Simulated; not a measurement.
# SiNO (quartet): trial inputs and their diagnosis at a displaced geometry (v1)

3 inputs are run for SiNO (quartet) as typed; the log has to tell whether the result can be used and what must change.

Computed with an electronic-structure code, Gaussian basis. Level: the settings change from run to run.

35 further runs of the same task are left out: 11 for a known fault of the program, 10 that didn't finish, 14 set aside as unsound or not needed. Runs told in other sessions of the task aren't counted.

**1. The system**

The geometry is a PBE0/def2-TZVP stationary point (not a proven minimum) with its atoms shifted at random (size 0.040 Å).

3 atoms, charge 0, spin multiplicity 4.

Atoms are counted from 1 here; the program's logs count them from 0.

Bond lengths: N1–O2 1.289 Å, O2–Si3 1.735 Å. Angles: N1–O2–Si3 131.2°.

**2. Input 1**

Input file in.yaml:

```yaml
crystal:
  periodic: [false, false, false]
  atoms:
    - {symbol: N, position_ang: [-0.022557, -0.311177, 1.626321]}
    - {symbol: O, position_ang: [-0.023390, 0.394876, 0.547700]}
    - {symbol: Si, position_ang: [0.024574, -0.069759, -1.123080]}
basis:
  gaussian: {orbitals: cc-pVDZ}
magnetization: {spin_polarized: false, initial_magnetization: 3}
correlation: {active_space: {ras: {orbitals: [13, 3, 30], electrons: 30, max_holes: 2, max_particles: 2}, fixed_orbitals: true}}
accuracy: high
```

Run with:

```sh
$ dft run in.yaml --threads 1 --pin off --events-out ev --progress --plain --max-ram 2393MiB
```

Output:

```text
Functional definition: HF
  name "HF"
  cite "Fock, Z. Phys. 61, 126 (1930) doi:10.1007/BF01340294"
  parent pbe
  exchange = exact_x
  correlation = 0
943 factors; integrals over basis functions are off by at most 3.2e-9 eV
mean field evaluation 1: about -11376.3399 eV, gradient 1.5e1 eV
mean field evaluation 2: about -11376.4319 eV, gradient 1.5e1 eV
mean field evaluation 4: about -11377.8263 eV, gradient 2.7e0 eV
mean field evaluation 8: about -11377.8625 eV, gradient 3.1e-1 eV
mean field evaluation 16: about -11377.8629 eV, gradient 3.0e-7 eV
mean field evaluation 32: about -11377.4979 eV, gradient 8.9e-9 eV
mean field evaluation 64: about -11365.8085 eV, gradient 2.8e1 eV
mean field -11377.86292517 eV, -418.1287503075 hartree, gradient 2.4e-8 eV, S^2 3.750000; 7 other end points of the search recorded, 0 dependent functions left out
reference -11377.86292517 eV, -418.1287503075 hartree; 16, 13 occupied and 30, 33 virtual orbitals, 943 factors
Error: 30 electrons in 46 orbitals form no window around the highest filled level of the reference
```

Run time: 1.5 s. Hardware: 1 thread of Arm Neoverse V1, shared host.

What is wrong: The run stopped with an error. The electron count of the restricted space is wrong. Fix: count the correlated electrons again.

**3. Input 2**

Input file in.yaml:

```yaml
crystal:
  periodic: [false, false, false]
  atoms:
    - {symbol: N, position_ang: [-0.022557, -0.311177, 1.626321]}
    - {symbol: O, position_ang: [-0.023390, 0.394876, 0.547700]}
    - {symbol: Si, position_ang: [0.024574, -0.069759, -1.123080]}
basis:
  gaussian: {orbitals: cc-pVDZ}
correlation: {method: sc_nevpt2, electrons: valence, active_space: {window: {electrons: 5, orbitals: 5}}}
magnetization: {spin_polarized: true, initial_magnetization: 3}
```

Launched as before.

Output:

```text
Error: invalid value for `correlation.active_space`: it starts from restricted Hartree–Fock orbitals; set hamiltonian.xc: hf without magnetization.spin_polarized
```

Wall time 0.03 s (1 thread of Arm Neoverse V1, shared host).

Diagnosis: The run was refused. An active space is asked on unrestricted orbitals. Fix: drop spin_polarized: true.

**4. Input 3**

Input file in.yaml:

```yaml
crystal:
  periodic: [false, false, false]
  atoms:
    - {symbol: N, position_ang: [-0.022557, -0.311177, 1.626321]}
    - {symbol: O, position_ang: [-0.023390, 0.394876, 0.547700]}
    - {symbol: Si, position_ang: [0.024574, -0.069759, -1.123080]}
basis:
  gaussian: {orbitals: "6-31++G**", point_charges: [{charge: -1.00, position_ang: [4.124, 0.722, 0.419]}]}
magnetization: {spin_polarized: false, initial_magnetization: 3}
correlation: {active_space: {window: {electrons: 5, orbitals: 5}, states: [{multiplicity: 4, irrep: Sigma, weights: [1]}]}}
scf: {lower_state_search: off}
```

Launched as before.

Output:

```text
Functional definition: HF
  name "HF"
  cite "Fock, Z. Phys. 61, 126 (1930) doi:10.1007/BF01340294"
  parent pbe
  exchange = exact_x
  correlation = 0
these checks for a lower state are left out or cut short: stability, starts, cluster_reference, orbital_swaps, neighbouring_geometries, increment
944 factors; integrals over basis functions are off by at most 1.8e-7 eV
mean field evaluation 1: about -11375.7019 eV, gradient 1.7e1 eV
mean field evaluation 2: about -11375.7434 eV, gradient 1.7e1 eV
mean field evaluation 4: about -11377.4273 eV, gradient 4.5e0 eV
mean field evaluation 8: about -11377.5040 eV, gradient 5.1e-1 eV
mean field evaluation 16: about -11377.5058 eV, gradient 2.0e-6 eV
mean field -11377.50577316 eV, -418.1156252132 hartree, gradient 2.0e-6 eV, S^2 3.750000; 0 other end points of the search recorded, 0 dependent functions left out
reference -11377.50577316 eV, -418.1156252132 hartree; 16, 13 occupied and 45, 48 virtual orbitals, 944 factors
Error: the irrep Sigma is not accepted for these orbitals, which take A, or 1 to 1
```

Run time: 0.6 s. Hardware: 1 thread of Arm Neoverse V1, shared host.

What is wrong: The run stopped with an error. The symmetry label isn't among those of the (sub)group in which the program labels its orbitals. To mend it, name an irrep that the log lists.

**5. Summary**

```
input                  level                ended                                                                                            cause    time
    1           CISD/cc-pVDZ  stopped by an error                                              the electron count of the restricted space is wrong   1.5 s
    2    NEVPT2(5,5)/cc-pVDZ              refused                                                an active space is asked on unrestricted orbitals  0.03 s
    3  CASSCF(5,5)/6-31++G**  stopped by an error  the symmetry label isn't among those of the (sub)group in which the program labels its orbitals   0.6 s
```

2 stopped by an error, 1 refused.
